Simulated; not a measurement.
Values for one crystal, relaxed and computed with PBE (plane waves, PAW); other levels are named.

```yaml
volume_per_atom: 10.19 Å³
electronic_character: no gap, with almost no states at the Fermi level (zero-gap or semimetallic)
Bulk modulus (Birch–Murnaghan fit): 149 GPa
Density of states at the Fermi level: 0.00 states/eV per atom (mean over ±0.08 eV)
Pressure derivative B′: 3.6
Formation energy from the elements (no fitted shifts): -0.41 eV/atom
```

Question: Which of these materials gives this?
A) HfN, I4_1md (Hf on 4a, N on 4a)
B) BiB, rock salt
C) GeW3, Fm-3m (Ge on 4a, W on 4b, W on 8c)
D) CaB6, Pm-3m (Ca on 1a, B on 6f)

Answer: D, CaB6, Pm-3m (Ca on 1a, B on 6f)

The PBE relaxation kept the symmetry of its start. The measured gap is 1.00 eV (temperature not stated; as given in Zhigang Wu, D. J. Singh, R. E. Cohen, Physical Review B (2004), arXiv:cond-mat/0401246), which this level misses. The references are the lowest solids computed at this level, not always the standard phases.

Potentials: the later of the program's two PAW sets.
